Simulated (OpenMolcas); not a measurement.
**NH (imidogen): a chain of runs**

Wanted: the energy (UHF/3-21G), then a single-point energy (CASSCF(4,4)/3-21G), then a single-point energy (CASPT2(4,4)/3-21G), then the energy (SC-NEVPT2(4,4)/3-21G), then a single-point energy (MRCI(4,4)/3-21G) of NH (imidogen). 

The calculation is run with OpenMolcas 26.06.

**What is known from experiment.**

Q: What is the bond length?
A: The isotope-independent Born–Oppenheimer equilibrium distance is 103.606721 ± 0.000013 pm, derived from a Dunham analysis of rotational and ro-vibrational data for NH, ¹⁵NH, ND and ¹⁵ND [1].

Q: What are the rotational constants of ¹⁵ND?
A: Millimetre and submillimetre-wave spectroscopy of a discharge in ¹⁵N₂, D₂ and argon, in a cell cooled by liquid nitrogen, gives B₀ = 261083.4809 ± 0.0096 MHz and B₁ = 253597.797 ± 0.024 MHz, with 1σ statistical errors [1]. Zero-point motion places B₀ about 1.4 % below the equilibrium constant, as half the step from B₀ to B₁ shows.

Q: How large is the spin-spin splitting?
A: For ¹⁵ND in v = 0, the same spectra give the electron spin-spin parameter λ₀ = 27544.852 ± 0.022 MHz [1]; the zero-field splitting D is 2λ.

Q: What are the hyperfine constants?
A: In v = 0 of ¹⁵ND, the Fermi contact constants b_F are −26.519 ± 0.020 MHz for ¹⁵N and −10.062 ± 0.021 MHz for D, and the dipolar constants c are 95.154 ± 0.056 MHz and 14.236 ± 0.078 MHz [1]. The deuterium quadrupole coupling eQq is 0.271 ± 0.093 MHz [1], so its 1σ error is about a third of the value.

Q: Where does NH emit?
A: A peak at 336.0 nm in the optical emission of an Ar/H₂/N₂ hollow cathode discharge is attributed, with reference to earlier work, to the A ³Π–X ³Σ⁻ band [2]. It is the position of an emission band, not a vertical excitation energy.

Sources

[1] "The rotational spectrum of $^{15}$ND. Isotopic-independent Dunham-type analysis of the imidogen radical" (2018, arXiv:1811.02370)
[2] "Generation of Ammonia in a Pulsed Hollow Cathode Discharge Operated in an Ar/H2/N2 Gas Mixture Detected by Fourier Transform Infrared" (2024, doi:10.1021/acssuschemeng.4c08054)

This is context; the session makes no direct comparison.

## (1) The molecule

NH has 2 atoms, charge 0, and is taken as a triplet. As SMILES, `[NH]`. The N1–H2 distance was set to 1.295 Å, away from the relaxed value.

Bond lengths: N1–H2 1.295 Å.

## (2) A single-point energy at UHF/3-21G (run 1)

Contents of step1.inp:

```
>>> EXPORT MOLCAS_PRINT=2

&gateway
  baslib=$CurrDir
  coord
  2
  angstrom
  N        0.000000       0.000000      -0.259090
  H        0.000000       0.000000       1.036210
  basis=3-21G
  group=NoSym

&seward

&scf
  uhf
  spin=3
  scramble=0.25
  prorbitals=1 1
```

The basis set 3-21G is read from a file made from the Basis Set Exchange's data (not shown).

Command:

```sh
$ export MOLCAS_MEM=1860
$ pymolcas step1.inp > step1.log
```

The program printed:

```text
--- Start Module: gateway ---
[...]
--- Stop Module: gateway /rc=_RC_ALL_IS_WELL_ ---
--- Start Module: seward ---
[...]
      Basis functions           11
--- Stop Module: seward /rc=_RC_ALL_IS_WELL_ ---
--- Start Module: scf ---
[...]
       Convergence after  16 Iterations
[...]
::    Total SCF energy                                -54.6368579961
[...]
      Total spin, S                                     1.0326966110
[...]
      Total electronic charge=    8.000000
      Total            charge=   -0.000000
[...]
      Dipole Moment (debye):
      Origin of the operator (angstrom)=    0.0000    0.0000   -0.1721
                   X= -6.0473E-06               Y=  3.7778E-06               Z=  1.3105E+00           Total=  1.3105E+00
      Quadrupole Moment (debye*angstrom):
[...]
--- Stop Module: scf /rc=_RC_ALL_IS_WELL_ ---
[...]
```

Run time: 1.4 s. Hardware: 1 thread of Arm Neoverse V2, shared host; peak memory 0.37 GiB.

## (3) The energy at CASSCF(4,4)/3-21G (run 2)

Contents of step2.input:

```
&GATEWAY
 BasLib = $CurrDir
 Coord
 2
 angstrom
 N        0.000000       0.000000      -0.259090
 H        0.000000       0.000000       1.036210
 Basis = 3-21G
 Group = NoSym

&SEWARD

&RASSCF
 FileOrb = $CurrDir/step1.UnaOrb
 Spin = 3
 Nactel = 4 0 0
 Inactive = 2
 Ras2 = 4
 OrbListing = Nothing
 OrbAppear = Compact
```

The basis set 3-21G is read from a file made from the Basis Set Exchange's data (not shown).

Command:

```sh
$ export MOLCAS_MEM=1860
$ pymolcas step2.input > step2.log
```

The program printed:

```text
--- Start Module: gateway ---
[...]
--- Stop Module: gateway /rc=_RC_ALL_IS_WELL_ ---
--- Start Module: seward ---
[...]
      Basis functions           11
--- Stop Module: seward /rc=_RC_ALL_IS_WELL_ ---
--- Start Module: rasscf ---
[...]
      Number of active orbitals                  4
[...]
      Spin quantum number                      1.0
[...]
      Active orbitals                            4
[...]
      Number of CSFs                            15
[...]
      Number of root(s) required                 1
[...]
      Convergence after 10 iterations
[...]
      printout of CI-coefficients larger than  0.05 for root  1
      energy=     -54.667465
      conf/sym  1111     Coeff  Weight
             1  2uu0  -0.97652 0.95358
             6  uduu   0.08355 0.00698
            10  uuud  -0.06822 0.00465
            15  0uu2   0.18015 0.03245
      Natural orbitals and occupation numbers for root  1
      sym 1:   1.921129   1.000000   1.000000   0.078871
      ************************************************************************************************************************
      *                                                    Final results                                                     *
[...]
::    RASSCF root number  1 Total energy:    -54.66746509
[...]
      Total electronic charge=    8.000000
      Total            charge=   -0.000000
[...]
      Dipole Moment (debye):
      Origin of the operator (angstrom)=    0.0000    0.0000   -0.1721
                   X=  3.2996E-08               Y= -2.5376E-08               Z=  1.2046E+00           Total=  1.2046E+00
      Quadrupole Moment (debye*angstrom):
[...]
--- Stop Module: rasscf /rc=_RC_ALL_IS_WELL_ ---
[...]
```

It took 1.4 s on 1 thread of Arm Neoverse V2, shared host; peak memory 0.37 GiB.

## (4) The energy at CASPT2(4,4)/3-21G (run 3)

Contents of step3.input:

```
* HN CASPT2
>>> EXPORT MOLCAS_PRINT=2

&GATEWAY
  BasLib=$CurrDir
  Coord
  2
  angstrom
  N        0.000000       0.000000      -0.259090
  H        0.000000       0.000000       1.036210
  Basis=3-21G
  Group=NoSym

&SEWARD

&RASSCF
  FileOrb=$CurrDir/step2.RasOrb
  Spin=3
  Nactel=4 0 0
  Inactive=2
  Ras2=4
  OrbListing=Nothing
  OrbAppear=Compact

&CASPT2
  Imaginary=0.1
  Frozen=1
```

The basis set 3-21G is read from a file made from the Basis Set Exchange's data (not shown).

Command:

```sh
$ export MOLCAS_MEM=1860
$ pymolcas step3.input > step3.log
```

The program printed:

```text
--- Start Module: gateway ---
[...]
--- Stop Module: gateway /rc=_RC_ALL_IS_WELL_ ---
[...]
      Basis functions           11
[...]
--- Start Module: rasscf ---
[...]
      Number of active orbitals                  4
[...]
      Spin quantum number                      1.0
[...]
      Active orbitals                            4
[...]
      Number of CSFs                            15
[...]
      Number of root(s) required                 1
[...]
      Convergence after  4 iterations
[...]
      printout of CI-coefficients larger than  0.05 for root  1
      energy=     -54.667465
      conf/sym  1111     Coeff  Weight
             1  2uu0  -0.97652 0.95358
             6  uduu   0.08355 0.00698
            10  uuud  -0.06822 0.00465
            15  0uu2   0.18015 0.03245
      Natural orbitals and occupation numbers for root  1
      sym 1:   1.921129   1.000000   1.000000   0.078871
      ************************************************************************************************************************
      *                                                    Final results                                                     *
[...]
::    RASSCF root number  1 Total energy:    -54.66746509
[...]
      Total electronic charge=    8.000000
      Total            charge=   -0.000000
[...]
      Dipole Moment (debye):
      Origin of the operator (angstrom)=    0.0000    0.0000   -0.1721
                   X=  5.8715E-09               Y= -4.5119E-09               Z=  1.2046E+00           Total=  1.2046E+00
      Quadrupole Moment (debye*angstrom):
[...]
--- Stop Module: rasscf /rc=_RC_ALL_IS_WELL_ ---
--- Start Module: caspt2 ---
[...]
      E2 (Variational):          -0.0377474829
      Total energy:             -54.7052125757
[...]
      Reference weight:           0.98931
[...]
::    CASPT2 Root  1     Total energy:    -54.70521258
[...]
```

Wall time 1.4 s (1 thread of Arm Neoverse V2, shared host); peak memory 0.37 GiB.

## (5) A single-point energy at SC-NEVPT2(4,4)/3-21G (run 4)

Contents of step4.input:

```
* HN NEVPT2

&gateway
  baslib = $CurrDir
  coord
  2
  angstrom
  N        0.000000       0.000000      -0.259090
  H        0.000000       0.000000       1.036210
  basis = 3-21G
  group = NoSym

&seward

&rasscf
  fileorb = $CurrDir/step2.RasOrb
  spin = 3
  nactel = 4 0 0
  inactive = 2
  ras2 = 4
  orblisting = Nothing
  orbappear = Compact

&caspt2
  sc-nevpt2
  frozen = 1
```

The basis set 3-21G is read from a file made from the Basis Set Exchange's data (not shown).

Command:

```sh
$ export MOLCAS_MEM=1860
$ pymolcas step4.input > step4.log
```

The program printed:

```text
--- Start Module: gateway ---
[...]
--- Stop Module: gateway /rc=_RC_ALL_IS_WELL_ ---
[...]
      Basis functions           11
[...]
--- Start Module: rasscf ---
[...]
      Number of active orbitals                  4
[...]
      Spin quantum number                      1.0
[...]
      Active orbitals                            4
[...]
      Number of CSFs                            15
[...]
      Number of root(s) required                 1
[...]
      Convergence after  4 iterations
[...]
      printout of CI-coefficients larger than  0.05 for root  1
      energy=     -54.667465
      conf/sym  1111     Coeff  Weight
             1  2uu0  -0.97652 0.95358
             6  uduu   0.08355 0.00698
            10  uuud  -0.06822 0.00465
            15  0uu2   0.18015 0.03245
      Natural orbitals and occupation numbers for root  1
      sym 1:   1.921129   1.000000   1.000000   0.078871
      ************************************************************************************************************************
      *                                                    Final results                                                     *
[...]
::    RASSCF root number  1 Total energy:    -54.66746509
[...]
      Total electronic charge=    8.000000
      Total            charge=   -0.000000
[...]
      Dipole Moment (debye):
      Origin of the operator (angstrom)=    0.0000    0.0000   -0.1721
                   X=  5.8715E-09               Y= -4.5119E-09               Z=  1.2046E+00           Total=  1.2046E+00
      Quadrupole Moment (debye*angstrom):
[...]
--- Stop Module: rasscf /rc=_RC_ALL_IS_WELL_ ---
[...]
      E2 (Variational):          -0.0357593720
[...]
      E2 (Variational):          -0.0355818132
      Total energy:             -54.7030469060
[...]
      Reference weight:           0.99053
[...]
::    SC-NEVPT2 Root  1     Total energy:    -54.70304691
[...]
```

It took 1.4 s on 1 thread of Arm Neoverse V2, shared host; peak memory 0.37 GiB.

## (6) A single-point energy at MRCI(4,4)/3-21G (run 5)

Contents of step5.inp:

```
>>> EXPORT MOLCAS_PRINT=2
&GATEWAY
BASLIB=$CurrDir
COORD
2
angstrom
N        0.000000       0.000000      -0.259090
H        0.000000       0.000000       1.036210
BASIS=3-21G
GROUP=NoSym
&SEWARD
&RASSCF
FILEORB=$CurrDir/step2.RasOrb
SPIN=3
NACTEL=4 0 0
INACTIVE=2
RAS2=4
ORBLISTING=Nothing
ORBAPPEAR=Compact
&MOTRA
LUMORB
FROZEN=1
&GUGA
ELECTRONS=6
SPIN=3
INACTIVE=1
ACTIVE=4
CIALL=1
&MRCI
SDCI
```

The basis set 3-21G is read from a file made from the Basis Set Exchange's data (not shown).

Command:

```sh
$ export MOLCAS_MEM=1860
$ pymolcas step5.inp > step5.log
```

The program printed:

```text
--- Start Module: gateway ---
[...]
      Basis functions           11
[...]
      Number of active orbitals                  4
[...]
      Spin quantum number                      1.0
[...]
      Active orbitals                            4
[...]
      Number of CSFs                            15
[...]
      Number of root(s) required                 1
[...]
      Convergence after  4 iterations
[...]
      printout of CI-coefficients larger than  0.05 for root  1
      energy=     -54.667465
      conf/sym  1111     Coeff  Weight
             1  2uu0  -0.97652 0.95358
             6  uduu   0.08355 0.00698
            10  uuud  -0.06822 0.00465
            15  0uu2   0.18015 0.03245
      Natural orbitals and occupation numbers for root  1
      sym 1:   1.921129   1.000000   1.000000   0.078871
      ************************************************************************************************************************
      *                                                    Final results                                                     *
[...]
::    RASSCF root number  1 Total energy:    -54.66746509
[...]
      Dipole Moment (debye):
      Origin of the operator (angstrom)=    0.0000    0.0000   -0.1721
                   X=  5.8715E-09               Y= -4.5119E-09               Z=  1.2046E+00           Total=  1.2046E+00
      Quadrupole Moment (debye*angstrom):
[...]
--- Start Module: guga ---
[...]
       (But an ACPF correction will be computed)
       USE THE DEFAULT ACPF G-VALUE GFAC=  0.33333333333333331
[...]
                      CI ENERGY:   -54.71052673
[...]
                ACPF CORRECTION:    -0.00042080
[...]
      Total electronic charge=    8.000000
      Total            charge=    0.000000
[...]
     ACPF CORRECTION:     -0.00042080
[...]
  CI State   1     Total energy:    -54.71052673     QDav:     -0.00063431     QACPF:     -0.00042080
[...]
```

It took 1.5 s on 1 thread of Arm Neoverse V2, shared host; peak memory 0.37 GiB.

## (7) Summary of results

| quantity | value |
| --- | --- |
| run 1, UHF/3-21G: total energy | -54.63686 Eh |
| run 1, UHF/3-21G: dipole moment | 1.31 D |
| run 1, UHF/3-21G: HOMO energy (highest over α and β) | -12.26 eV |
| run 1, UHF/3-21G: LUMO energy (lowest over α and β) | 5.05 eV |
| run 1, UHF/3-21G: ⟨S²⟩ | 2.099 |
| run 2, CASSCF(4,4)/3-21G: total energy | -54.66747 Eh |
| run 2, CASSCF(4,4)/3-21G: dipole moment (CASSCF density) | 1.20 D |
| run 3, CASPT2(4,4)/3-21G: total energy | -54.70521 Eh |
| run 3, CASPT2(4,4)/3-21G: dipole moment (CASSCF density) | 1.20 D |
| run 4, SC-NEVPT2(4,4)/3-21G: total energy | -54.70305 Eh |
| run 4, SC-NEVPT2(4,4)/3-21G: dipole moment (CASSCF density) | 1.20 D |
| run 5, MRCI(4,4)/3-21G: total energy | -54.71053 Eh |
| run 5, MRCI(4,4)/3-21G: dipole moment (CASSCF density) | 1.20 D |
